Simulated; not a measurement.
# AlBHO+ (triplet): trial inputs and their diagnosis

2 inputs are run for AlBHO+ (triplet) as typed; the log has to tell whether the result can be used and what must change.

Program: an electronic-structure code, Gaussian basis. Level of theory: the settings change from run to run. These are calculated values, not measurements.

17 further runs of the same task are left out: 6 that didn't finish, 11 set aside as unsound or not needed.

## Step 1: The system

The geometry is a PBE0/def2-TZVP stationary point (not a proven minimum) of the parent state, kept for this charge and spin.

4 atoms, charge 1, spin multiplicity 3.

Atoms are counted from 1 here; the program's logs count them from 0.

Bond lengths: B1–Al2 2.029 Å, B1–H4 1.182 Å, Al2–O3 1.599 Å. Angles: Al2–B1–H4 180.0°, B1–Al2–O3 180.0°.

As a file:

```
B     0.0000    0.0000    1.1190
Al    0.0000    0.0000   -0.9104
O     0.0000    0.0000   -2.5093
H     0.0000    0.0000    2.3007
```

## Step 2: Attempt 1

File in.yaml:

```yaml
crystal:
  periodic: [false, false, false]
  atoms:
    - {symbol: B, position_ang: [0.000000, 0.000000, 1.119000]}
    - {symbol: Al, position_ang: [0.000000, 0.000000, -0.910400]}
    - {symbol: O, position_ang: [0.000000, 0.000000, -2.509300]}
    - {symbol: H, position_ang: [0.000000, 0.000000, 2.300700]}
basis:
  gaussian: {orbitals: STO-3G, point_charges: [{charge: 0.50, position_ang: [4.742, -0.367, 0.322]}]}
total_charge: 1
magnetization: {spin_polarized: false, initial_magnetization: 3}
hamiltonian: {pseudopotentials: {relativity: scalar}}
correlation: {method: ccsdt_q, electrons: outside_noble_gas, diis_vectors: 12}
output: {forces: true}
```

Command:

```console
$ dft run in.yaml --threads 1 --pin off --events-out ev --progress --plain --max-ram 2393MiB
```

What it wrote:

```text
Error: a molecule whose nuclei and cores have a total charge of 27 cannot have a net charge of 1 together with 3 unpaired electrons
```

It took 0.03 s on 1 thread of AMD EPYC 9R45, shared host.

What is wrong: The run was refused. The number of unpaired electrons doesn't fit the electron count. Fix: make charge and initial_magnetization agree.

## Step 3: Attempt 2

File in.yaml:

```yaml
crystal:
  periodic: [false, false, false]
  atoms:
    - {symbol: B, position_ang: [0.000000, 0.000000, 1.119000]}
    - {symbol: Al, position_ang: [0.000000, 0.000000, -0.910400]}
    - {symbol: O, position_ang: [0.000000, 0.000000, -2.509300]}
    - {symbol: H, position_ang: [0.000000, 0.000000, 2.300700]}
basis:
  gaussian: {orbitals: cc-pVDZ, point_charges: [{charge: -0.50, position_ang: [4.667, 0.317, -0.881]}]}
total_charge: 1
magnetization: {spin_polarized: false, initial_magnetization: 2}
correlation: {method: ccsd_t, frozen_orbitals: {B: 20}}
output: {forces: true}
```

Same command.

What it wrote:

```text
Functional definition: HF
  name "HF"
  cite "Fock, Z. Phys. 61, 126 (1930) doi:10.1007/BF01340294"
  parent pbe
  exchange = exact_x
  correlation = 0
Error: "frozen_orbitals" has no count for Al
```

It took 0.03 s on 1 thread of AMD EPYC 9R45, shared host.

**Diagnosis.** The run was refused. The frozen-orbital counts are incomplete or too large. Fix: leave frozen_orbitals out, or give each element a count that its core has.

## Step 4: How the runs ended

| attempt | level | ended | cause | time |
| --- | --- | --- | --- | --- |
| 1 | CCSDT(Q) on ROHF/STO-3G | refused | the number of unpaired electrons doesn't fit the electron count | 0.03 s |
| 2 | CCSD(T) on ROHF/cc-pVDZ | refused | the frozen-orbital counts are incomplete or too large | 0.03 s |

2 refused.
